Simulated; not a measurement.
# PH+ (doublet): correlated methods under varied settings

What do other methods and options give for PH+ (doublet) at this geometry, and how long do they take?

Program: an electronic-structure code, Gaussian basis. Level of theory: the settings change from run to run. These are calculated values, not measurements.

22 further runs of the same task are left out: 1 for a mislabelled method, 8 that didn't finish, 13 set aside as unsound or not needed.

## 1. The geometry

The geometry is a PBE0/def2-TZVP stationary point (not a proven minimum) of the parent state, kept for this charge and spin.

2 atoms, charge 1, spin multiplicity 2.

Atoms are counted from 1 here; the program's logs count them from 0.

Bond lengths: P1–H2 1.428 Å.

## 2. CISD/def2-SVPD

in.yaml reads:

```yaml
crystal:
  periodic: [false, false, false]
  atoms:
    - {symbol: P, position_ang: [0.000000, 0.000000, 0.000000]}
    - {symbol: H, position_ang: [0.000000, 0.000000, 1.428200]}
basis:
  gaussian: {orbitals: def2-SVPD}
total_charge: 1
magnetization: {spin_polarized: false, initial_magnetization: 1}
correlation: {active_space: {ras: {orbitals: [2, 1, 24], electrons: 5, max_holes: 2, max_particles: 2}, fixed_orbitals: true}}
accuracy: high
```

Launch:

```console
$ dft run in.yaml --threads 1 --pin off --events-out ev --progress --plain --max-ram 2393MiB
```

Standard output:

```text
Functional definition: HF
  name "HF"
  cite "Fock, Z. Phys. 61, 126 (1930) doi:10.1007/BF01340294"
  parent pbe
  exchange = exact_x
  correlation = 0
492 factors; integrals over basis functions are off by at most 3.5e-9 eV
mean field evaluation 1: about -9273.9568 eV, gradient 5.7e0 eV
mean field evaluation 2: about -9273.9591 eV, gradient 5.7e0 eV
mean field evaluation 4: about -9274.1318 eV, gradient 2.4e-1 eV
mean field evaluation 8: about -9274.1322 eV, gradient 1.4e-8 eV
mean field evaluation 16: about -9274.1322 eV, gradient 3.5e-4 eV
mean field -9274.13215495 eV, -340.8180704618 hartree, gradient 7.4e-9 eV, S^2 0.750000; 2 other end points of the search recorded, 0 dependent functions left out
reference -9274.13215495 eV, -340.8180704618 hartree; 8, 7 occupied and 24, 25 virtual orbitals, 492 factors
state -9276.90727453 eV, -340.9200542253 hartree
Total energy: -9276.90727453 eV, -340.9200542253 hartree
```

Run time: 0.24 s. Hardware: 1 thread of AMD EPYC 9R45, shared host.

From the report: 1,915 determinants.

## 3. CCSDT(Q)/B/def2-mTZVP

in.yaml reads:

```yaml
crystal:
  periodic: [false, false, false]
  atoms:
    - {symbol: P, position_ang: [0.000000, 0.000000, 0.000000]}
    - {symbol: H, position_ang: [0.000000, 0.000000, 1.428200]}
basis:
  gaussian: {orbitals: def2-mTZVP}
total_charge: 1
magnetization: {spin_polarized: true, initial_magnetization: 1}
hamiltonian: {xc: {name: B3LYP}}
correlation: {method: ccsdt_q_b, electrons: outside_noble_gas, diis_vectors: 12}
```

Same command.

Standard output:

```text
Functional definition: B3LYP
  name "B3LYP"
  cite "Stephens, Devlin, Chabalowski & Frisch, J. Phys. Chem. 98, 11623 (1994) doi:10.1021/j100096a001"
  cite "Becke, Phys. Rev. A 38, 3098 (1988) doi:10.1103/PhysRevA.38.3098"
  cite "Lee, Yang & Parr, Phys. Rev. B 37, 785 (1988) doi:10.1103/PhysRevB.37.785"
  cite "Vosko, Wilk & Nusair, Can. J. Phys. 58, 1200 (1980) doi:10.1139/p80-159"
  parameter a0 = 0.2
  parameter ax = 0.72
  parameter ac = 0.81
  exchange = (1 - a0 - ax)*slater_x + ax*b88_x + a0*exact_x
  correlation = (1 - ac)*vwn_rpa_c + ac*lyp_c
348 factors; integrals over basis functions are off by at most 1.3e-7 eV
mean field evaluation 1: about -9293.0357 eV, gradient 7.3e0 eV
mean field evaluation 2: about -9293.0332 eV, gradient 7.3e0 eV
mean field evaluation 4: about -9293.3670 eV, gradient 2.2e-1 eV
mean field evaluation 8: about -9293.3672 eV, gradient 3.8e-3 eV
mean field evaluation 16: about -9292.1761 eV, gradient 4.8e0 eV
mean field -9293.36722946 eV, -341.5249464121 hartree, gradient 1.5e-6 eV, S^2 0.753085; 2 other end points of the search recorded, 0 dependent functions left out
5 core orbitals not correlated: weight in the atoms' cores, before any rotation towards them, 1.000 or more for the frozen orbitals, at most 0.000 for the correlated occupied ones
reference -9276.94809474 eV, -340.9215543404 hartree; 3, 2 occupied and 17, 18 virtual orbitals, 348 factors
second order -1.84813955 eV of doubles, -0.08913411 eV of singles
cycle   1  -2.32363553 eV  change   -3.9e-1 eV  update   5.4e-2
cycle   2  -2.56122562 eV  change   -2.4e-1 eV  update   2.4e-2
cycle   3  -2.57663923 eV  change   -1.5e-2 eV  update   6.6e-3
cycle   4  -2.57926012 eV  change   -2.6e-3 eV  update   2.3e-3
cycle   5  -2.57792070 eV  change    1.3e-3 eV  update   1.0e-3
cycle   6  -2.57830114 eV  change   -3.8e-4 eV  update   3.7e-4
cycle   7  -2.57847031 eV  change   -1.7e-4 eV  update   1.1e-4
cycle   8  -2.57841661 eV  change    5.4e-5 eV  update   3.6e-5
cycle   9  -2.57840592 eV  change    1.1e-5 eV  update   1.6e-5
cycle  10  -2.57842087 eV  change   -1.5e-5 eV  update   6.9e-6
cycle  11  -2.57841907 eV  change    1.8e-6 eV  update   2.5e-6
cycle  12  -2.57841872 eV  change    3.5e-7 eV  update   8.7e-7
cycle  13  -2.57841929 eV  change   -5.6e-7 eV  update   2.3e-7
perturbative correction -0.00092813 eV, -0.0000341083 hartree
Total energy: -9279.52744216 eV, -341.0163436099 hartree
```

Wall time 1 s (1 thread of AMD EPYC 9R45, shared host).

From the report: ⟨S²⟩ of the determinant 0.753 (pure doublet: 0.75); correlation -2.5793 eV; T1 0.009; largest double amplitude 0.08. The orbitals are Kohn-Sham ones, so correlation energy and T1 don't compare with those on Hartree-Fock orbitals.

## 4. MP2 on ROHF/cc-pVTZ-DK

in.yaml reads:

```yaml
crystal:
  periodic: [false, false, false]
  atoms:
    - {symbol: P, position_ang: [0.000000, 0.000000, 0.000000]}
    - {symbol: H, position_ang: [0.000000, 0.000000, 1.428200]}
basis:
  gaussian: {orbitals: cc-pVTZ-DK}
total_charge: 1
magnetization: {spin_polarized: false, initial_magnetization: 1}
correlation: {method: mp2, electrons: outside_noble_gas}
```

Launched as before.

Standard output (excerpt; [...] marks lines left out):

```text
Functional definition: HF
  name "HF"
  cite "Fock, Z. Phys. 61, 126 (1930) doi:10.1007/BF01340294"
  parent pbe
[...]
268 factors; integrals over basis functions are off by at most 1.1e-3 eV
[...]
mean field -9299.56233392 eV, -341.7526123017 hartree, gradient 2.9e-6 eV, S^2 0.750000; 2 other end points of the search recorded, 0 dependent functions left out
[...]
5 core orbitals not correlated: weight in the atoms' cores, before any rotation towards them, 1.000 or more for the frozen orbitals, at most 0.000 for the correlated occupied ones
reference -9299.56233392 eV, -341.7526123017 hartree; 3, 2 occupied and 40, 41 virtual orbitals, 268 factors
second order -2.51812402 eV of doubles, -0.08634921 eV of singles
Total energy: -9302.16680715 eV, -341.8483249277 hartree
Relativity: scalar
```

Run time: 0.15 s. Hardware: 1 thread of AMD EPYC 9R45, shared host.

## 5. MRCISD+Q(3,8)/cc-pVDZ

in.yaml reads:

```yaml
crystal:
  periodic: [false, false, false]
  atoms:
    - {symbol: P, position_ang: [0.000000, 0.000000, 0.000000]}
    - {symbol: H, position_ang: [0.000000, 0.000000, 1.428200]}
basis:
  gaussian: {orbitals: cc-pVDZ}
total_charge: 1
magnetization: {spin_polarized: false, initial_magnetization: 1}
hamiltonian: {pseudopotentials: {relativity: none}}
correlation: {method: fic_mrcisd_q, electrons: outside_noble_gas, active_space: {window: {electrons: 3, orbitals: 8}, states: [{multiplicity: 2, weights: [1, 1, 1]}, {multiplicity: 4, weights: [1]}]}}
accuracy: high
```

Launched as before.

Standard output (excerpt; [...] marks lines left out):

```text
Functional definition: HF
  name "HF"
  cite "Fock, Z. Phys. 61, 126 (1930) doi:10.1007/BF01340294"
  parent pbe
[...]
413 factors; integrals over basis functions are off by at most 3.6e-9 eV
[...]
mean field -9277.07060077 eV, -340.9260563540 hartree, gradient 2.3e-8 eV, S^2 0.750000; 2 other end points of the search recorded, 0 dependent functions left out
reference -9277.07060077 eV, -340.9260563540 hartree; 8, 7 occupied and 15, 16 virtual orbitals, 413 factors
state -9278.21986534 eV, -340.9682910480 hartree
state -9278.21986534 eV, -340.9682910480 hartree
state -9274.30436125 eV, -340.8243989268 hartree
contracted CI cycle   1: correlation 0.00000000 eV, 0.0000000000 hartree, residual 9.18e0 eV
contracted CI cycle   2: correlation -1.55580137 eV, -0.0571746459 hartree, residual 1.76e0 eV
[...]
contracted CI cycle   4: correlation -1.74228809 eV, -0.0640279064 hartree, residual 2.38e-1 eV
contracted CI cycle   5: correlation -1.74358583 eV, -0.0640755975 hartree, residual 7.36e-2 eV
contracted CI cycle   6: correlation -1.74373029 eV, -0.0640809062 hartree, residual 2.85e-2 eV
contracted CI cycle   7: correlation -1.74374771 eV, -0.0640815463 hartree, residual 7.07e-3 eV
contracted CI cycle   8: correlation -1.74374866 eV, -0.0640815812 hartree, residual 1.66e-3 eV
contracted CI cycle   9: correlation -1.74374871 eV, -0.0640815832 hartree, residual 4.13e-4 eV
contracted CI cycle  10: correlation -1.74374872 eV, -0.0640815834 hartree, residual 1.01e-4 eV
contracted CI cycle  11: correlation -1.74374872 eV, -0.0640815834 hartree, residual 2.17e-5 eV
contracted CI cycle  12: correlation -1.74374872 eV, -0.0640815834 hartree, residual 4.29e-6 eV
state -9276.56517691 eV, -340.9074823696 hartree; corrected -9278.41660140 eV, -340.9755209646 hartree
Total energy: -9278.66724119 eV, -340.9847318070 hartree
```

Wall time 2 s (1 thread of AMD EPYC 9R45, shared host).

From the report: 56 determinants; active occupations (of the averaged states) 1.46, 0.75, 0.75, 0.01, 0.01, 0.01, 0.01, 0.01.

## 6. CCSDTQ on ROHF/STO-3G

in.yaml reads:

```yaml
crystal:
  periodic: [false, false, false]
  atoms:
    - {symbol: P, position_ang: [0.000000, 0.000000, 0.000000]}
    - {symbol: H, position_ang: [0.000000, 0.000000, 1.428200]}
basis:
  gaussian: {orbitals: STO-3G}
total_charge: 1
magnetization: {spin_polarized: false, initial_magnetization: 1}
correlation: {method: ccsdtq, electrons: outside_noble_gas}
```

Launched as before.

Standard output (excerpt; [...] marks lines left out):

```text
Functional definition: HF
  name "HF"
  cite "Fock, Z. Phys. 61, 126 (1930) doi:10.1007/BF01340294"
  parent pbe
[...]
144 factors; integrals over basis functions are off by at most 2.3e-8 eV
[...]
mean field -9175.37738569 eV, -337.1888996301 hartree, gradient 3.0e-6 eV, S^2 0.750000; 3 other end points of the search recorded, 0 dependent functions left out
5 core orbitals not correlated: weight in the atoms' cores, before any rotation towards them, 1.000 or more for the frozen orbitals, at most 0.000 for the correlated occupied ones
reference -9175.37738569 eV, -337.1888996301 hartree; 3, 2 occupied and 2, 3 virtual orbitals, 144 factors
second order -0.59764989 eV of doubles, -0.01028201 eV of singles
cycle   1  -0.83861772 eV  change   -2.3e-1 eV  update   4.8e-2
[...]
cycle  11  -1.00805412 eV  change    2.5e-8 eV  update   2.8e-7
Total energy: -9176.38543981 eV, -337.2259449356 hartree
```

Wall time 1.4 s (1 thread of AMD EPYC 9R45, shared host).

From the report: correlation -1.0081 eV; T1 0.011; largest double amplitude 0.11.

## 7. All runs side by side

```
                                         level         correlated  functions  energy (eV)    time
                                CISD/def2-SVPD  outside noble gas         32   -9276.9073  0.24 s
     CCSDT(Q)/B/def2-mTZVP (on B3LYP orbitals)  outside noble gas         25   -9279.5274     1 s
                        MP2 on ROHF/cc-pVTZ-DK  outside noble gas         48   -9302.1668  0.15 s
MRCISD+Q(3,8)/cc-pVDZ (mean of several states)  outside noble gas         23   -9278.6672     2 s
                         CCSDTQ on ROHF/STO-3G  outside noble gas         10   -9176.3854   1.4 s
```

## 8. Summary of results

```
quantity                                                value
    runs                                                    5
quickest                       MP2 on ROHF/cc-pVTZ-DK, 0.15 s
 slowest  MRCISD+Q(3,8)/cc-pVDZ (mean of several states), 2 s
```

In words: Total energies in different bases, with other cores or another treatment of relativity can't be set against each other. MRCISD+Q(3,8)/cc-pVDZ (mean of several states) took 13 times as long as MP2 on ROHF/cc-pVTZ-DK; the jobs differ in more than the method.
